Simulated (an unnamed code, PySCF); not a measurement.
## How well does each level of theory give the lattice parameter a of zinc-blende InSb?

Reference value: 6.468 Å (measured, static lattice: zero-point anharmonic expansion removed; as tabulated in Mejia-Rodriguez and Trickey (2018), arXiv:1807.09216).

What do PBE, PBEsol-D3(BJ), PBE0-D3(BJ), Hartree–Fock, MP2 give, and how far is each from the reference?


```json
[
 {"level (code)": "PBE (unnamed code)", "value (Å)": "6.635", "error (%)": "+2.58"},
 {"level (code)": "PBEsol-D3(BJ) (unnamed code)", "value (Å)": "6.443", "error (%)": "-0.39"},
 {"level (code)": "PBE0-D3(BJ) (unnamed code)", "value (Å)": "6.450", "error (%)": "-0.28"},
 {"level (code)": "Hartree–Fock (unnamed code)", "value (Å)": "6.625", "error (%)": "+2.43"},
 {"level (code)": "MP2 (PySCF)", "value (Å)": "6.567 ± 0.02", "error (%)": "+1.53"}
]
```

Closest of the ranked levels: PBE0-D3(BJ) (-0.28 %). Among them PBE (+2.58 %) misses by most. Within 1 %: PBEsol-D3(BJ), PBE0-D3(BJ).

A ± on a computed value is a rough bar: the spread of its extrapolation, a floor set from checks against published values, or a statistical error. The MP2 run leaves the In 4d shell out of the correlation and uses pseudopotentials; the bar covers neither, so its miss isn't that of MP2 alone. Cutoffs and k meshes differ between the levels. The unnamed code's density-functional and Hartree–Fock values are scalar-relativistic unless marked +SOC, with PAW data made under PBE.

Differences are worked out from the printed values.

The unnamed code is a first-principles code.
